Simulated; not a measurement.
# H₂Cl (doublet): the correlation ladder at distance H1–H2 along a hydrogen transfer = 0.745 Å, 6-31G, part 2 of 2

Gaussian basis; 6-31G, core rule «outside noble gas», up to 5 orbitals frozen.

### Step 14. CASSCF and MRCISD+Q, 9 electrons in 6 orbitals

in.yaml

```yaml
crystal:
  periodic: [false, false, false]
  atoms:
    - {symbol: H, position_ang: [0.000000, 0.000000, -1.052000]}
    - {symbol: H, position_ang: [0.000000, 0.000000, -0.307000]}
    - {symbol: Cl, position_ang: [0.000000, 0.000000, 1.359000]}
basis:
  gaussian: {orbitals: 6-31G}
magnetization: {spin_polarized: false, initial_magnetization: 1}
correlation: {method: fic_mrcisd_q, electrons: outside_noble_gas, active_space: {window: {electrons: 9, orbitals: 6}, shells: [{species: Cl, l: s, shell: 3}, {species: Cl, l: p, shell: 3}, {species: H, l: s, shell: 1}]}}
```

On the command line:

```bash
> dft run in.yaml --threads 1 --pin off --events-out ev --progress --plain --max-ram 2393MiB
```

The log of the run (excerpt; [...] marks lines left out):

```text
Functional definition: HF
  name "HF"
  cite "Fock, Z. Phys. 61, 126 (1930) doi:10.1007/BF01340294"
  parent pbe
[...]
314 factors; integrals over basis functions are off by at most 1.2e-7 eV
[...]
mean field -12531.84873561 eV, -460.5369466414 hartree, gradient 3.1e-6 eV, S^2 0.750000; 7 other end points of the search recorded, 0 dependent functions left out
reference -12531.84873561 eV, -460.5369466414 hartree; 10, 9 occupied and 7, 8 virtual orbitals, 314 factors
state -12532.43963746 eV, -460.5586618839 hartree
contracted CI cycle   1: correlation 0.00000000 eV, 0.0000000000 hartree, residual 7.93e0 eV
contracted CI cycle   2: correlation -1.06140194 eV, -0.0390058019 hartree, residual 1.52e0 eV
contracted CI cycle   3: correlation -1.10713991 eV, -0.0406866411 hartree, residual 3.32e-1 eV
contracted CI cycle   4: correlation -1.10937895 eV, -0.0407689244 hartree, residual 7.28e-2 eV
contracted CI cycle   5: correlation -1.10949539 eV, -0.0407732034 hartree, residual 1.40e-2 eV
contracted CI cycle   6: correlation -1.10949846 eV, -0.0407733165 hartree, residual 3.55e-3 eV
contracted CI cycle   7: correlation -1.10949865 eV, -0.0407733235 hartree, residual 7.59e-4 eV
state -12532.43963746 eV, -460.5586618839 hartree; corrected -12533.57239903 eV, -460.6002901040 hartree
Total energy: -12533.57239903 eV, -460.6002901040 hartree
Checks for a lower state left out: starts, orbital_swaps
```

Run time: 0.54 s. Hardware: 1 thread of Arm Neoverse V1, shared host.

From the report: 32 determinants; active occupations 2.00, 2.00, 2.00, 1.98, 1.00, 0.02.

### Step 15. CASSCF and NEVPT2, 9 electrons in 6 orbitals

in.yaml

```yaml
crystal:
  periodic: [false, false, false]
  atoms:
    - {symbol: H, position_ang: [0.000000, 0.000000, -1.052000]}
    - {symbol: H, position_ang: [0.000000, 0.000000, -0.307000]}
    - {symbol: Cl, position_ang: [0.000000, 0.000000, 1.359000]}
basis:
  gaussian: {orbitals: 6-31G}
magnetization: {spin_polarized: false, initial_magnetization: 1}
correlation: {method: sc_nevpt2, electrons: outside_noble_gas, active_space: {window: {electrons: 9, orbitals: 6}, shells: [{species: Cl, l: s, shell: 3}, {species: Cl, l: p, shell: 3}, {species: H, l: s, shell: 1}]}}
```

Launched as before.

The log of the run:

```text
Functional definition: HF
  name "HF"
  cite "Fock, Z. Phys. 61, 126 (1930) doi:10.1007/BF01340294"
  parent pbe
  exchange = exact_x
  correlation = 0
314 factors; integrals over basis functions are off by at most 1.2e-7 eV
mean field evaluation 1: about -12531.0502 eV, gradient 8.5e0 eV
mean field evaluation 2: about -12531.0513 eV, gradient 8.5e0 eV
mean field evaluation 4: about -12531.7938 eV, gradient 1.4e0 eV
mean field evaluation 8: about -12531.8487 eV, gradient 7.9e-5 eV
mean field evaluation 16: about -12531.0432 eV, gradient 2.8e-4 eV
mean field evaluation 32: about -12531.0432 eV, gradient 2.6e-5 eV
mean field -12531.84873561 eV, -460.5369466414 hartree, gradient 3.1e-6 eV, S^2 0.750000; 7 other end points of the search recorded, 0 dependent functions left out
reference -12531.84873561 eV, -460.5369466414 hartree; 10, 9 occupied and 7, 8 virtual orbitals, 314 factors
state -12532.43963746 eV, -460.5586618839 hartree
state -12532.43963746 eV, -460.5586618839 hartree; corrected -12533.24300749 eV, -460.5881851879 hartree
Total energy: -12533.24300749 eV, -460.5881851879 hartree
Checks for a lower state left out: starts, orbital_swaps
```

Run time: 0.24 s. Hardware: 1 thread of Arm Neoverse V1, shared host.

From the report: 32 determinants; active occupations 2.00, 2.00, 2.00, 1.98, 1.00, 0.02.

### Step 16. Full CI

in.yaml

```yaml
crystal:
  periodic: [false, false, false]
  atoms:
    - {symbol: H, position_ang: [0.000000, 0.000000, -1.052000]}
    - {symbol: H, position_ang: [0.000000, 0.000000, -0.307000]}
    - {symbol: Cl, position_ang: [0.000000, 0.000000, 1.359000]}
basis:
  gaussian: {orbitals: 6-31G}
magnetization: {spin_polarized: false, initial_magnetization: 1}
correlation: {method: fci, electrons: outside_noble_gas}
```

The command is unchanged.

The log of the run (excerpt; [...] marks lines left out):

```text
Functional definition: HF
  name "HF"
  cite "Fock, Z. Phys. 61, 126 (1930) doi:10.1007/BF01340294"
  parent pbe
[...]
314 factors; integrals over basis functions are off by at most 1.2e-7 eV
[...]
mean field -12531.84873561 eV, -460.5369466414 hartree, gradient 3.1e-6 eV, S^2 0.750000; 7 other end points of the search recorded, 0 dependent functions left out
[...]
determinant -12531.84873561 eV, -460.5369466414 hartree, with singles and doubles -12533.57660982 eV, -460.6004448476 hartree
determinant -12531.04315674 eV, -460.5073421639 hartree, with singles and doubles -12532.53356145 eV, -460.5621135270 hartree
5 core orbitals not correlated: weight in the atoms' cores, before any rotation towards them, 1.000 or more for the frozen orbitals, at most 0.000 for the correlated occupied ones
reference -12531.84873561 eV, -460.5369466414 hartree; 5, 4 occupied and 7, 8 virtual orbitals, 314 factors
state -12533.59296686 eV, -460.6010459576 hartree
Total energy: -12533.59296686 eV, -460.6010459576 hartree
```

It took 1.4 s on 1 thread of Arm Neoverse V1, shared host.

From the report: 97,616 determinants, symmetry A1.

### Step 17. Natural occupations

Natural occupations of the FCI state about the gap (report; correlated orbitals 1 to 10): 1.992, 1.989, 1.989, 1.969, 0.999, 0.025, 0.011, 0.011, 0.007, 0.005. The count of effectively unpaired electrons, Σ n²(2 − n)², is 1.01; a single determinant of this spin has 1.

### Step 18. The ladder

The yardstick is full CI for this spin, exact in this basis with these frozen cores. Rows without a time come out of other runs: HF, MP2 and CCSD of CCSD(T), CCSDT of CCSDT(Q), CASSCF and MRCISD of the multireference runs.

Differences are taken before rounding.

```tsv
method	energy from the lowest RHF (kcal/mol)	from FCI (kcal/mol)	time
RHF	0.00	+40.22	
UHF	-2.42	+37.81	
RMP2	-30.98	+9.24	
UMP2	-31.52	+8.71	
CISD	-38.85	+1.38	0.24 s
RCCSD	-39.84	+0.38	
UCCSD	-39.87	+0.36	
RCCSD(T)	-40.16	+0.07	0.42 s
UCCSD(T)	-40.16	+0.07	0.42 s
BCCD(T)	-40.14	+0.08	0.51 s
RCCSDT	-40.22	0.00	
UCCSDT	-40.22	0.00	
CISDTQ	-40.20	+0.03	0.99 s
RCCSDT(Q)	-40.22	0.00	2.8 s
UCCSDT(Q)	-40.23	0.00	2.5 s
RCCSDTQ	-40.22	0.00	15 s
UCCSDTQ	-40.23	0.00	16 s
CASSCF pair	-12.96	+27.26	
NEVPT2 pair	-34.74	+5.48	0.21 s
MRCISD pair	-39.15	+1.08	
MRCISD+Q pair	-39.71	+0.51	0.36 s
CASSCF valence	-13.63	+26.60	
NEVPT2 valence	-32.15	+8.07	0.24 s
MRCISD valence	-39.21	+1.01	
MRCISD+Q valence	-39.75	+0.47	0.54 s
FCI	-40.22	0	1.4 s
```

Among the levels timed on like hardware and quicker than the yardstick, those that no quicker one beats, quickest first: NEVPT2 pair (0.21 s, +5.48 kcal/mol); CISD (0.24 s, +1.38 kcal/mol); MRCISD+Q pair (0.36 s, +0.51 kcal/mol); UCCSD(T) (0.42 s, +0.07 kcal/mol); CISDTQ (0.99 s, +0.03 kcal/mol). Runs this short are mostly start-up, so their order is noise.

### Step 19. Results

What follows sums up all 2 parts.

```
                         quantity                                                                                                                                       value
         FCI below the RHF energy                                                                                                                                  -1.7443 eV
                    RMP2 from FCI                                                                                                                              +9.24 kcal/mol
                    UMP2 from FCI                                                                                                                              +8.71 kcal/mol
                   RCCSD from FCI                                                                                                                              +0.38 kcal/mol
                RCCSD(T) from FCI                                                                                                                              +0.07 kcal/mol
                UCCSD(T) from FCI                                                                                                                              +0.07 kcal/mol
               RCCSDT(Q) from FCI                                                                                                                               0.00 kcal/mol
               UCCSDT(Q) from FCI                                                                                                                               0.00 kcal/mol
             NEVPT2 pair from FCI                                                                                                                              +5.48 kcal/mol
           MRCISD+Q pair from FCI                                                                                                                              +0.51 kcal/mol
          NEVPT2 valence from FCI                                                                                                                              +8.07 kcal/mol
levels within 1 kcal/mol (43 meV)  RCCSD, UCCSD, RCCSD(T), UCCSD(T), BCCD(T), RCCSDT, UCCSDT, CISDTQ, RCCSDT(Q), UCCSDT(Q), RCCSDTQ, UCCSDTQ, MRCISD+Q pair, MRCISD+Q valence
                    T1 diagnostic                                                                                                                                       0.021
   effectively unpaired electrons                                                                                                                                        1.01
```

RCCSD(T) misses by +0.07 kcal/mol, 0.2 % of the correlation energy. One determinant dominates. Of the multireference levels listed MRCISD+Q valence comes nearest in total energy (+0.47 kcal/mol), which doesn't show that its space is the better one. These misses are within one basis, not against nature; the frozen cores of restricted and unrestricted runs differ, which can shift their rows.
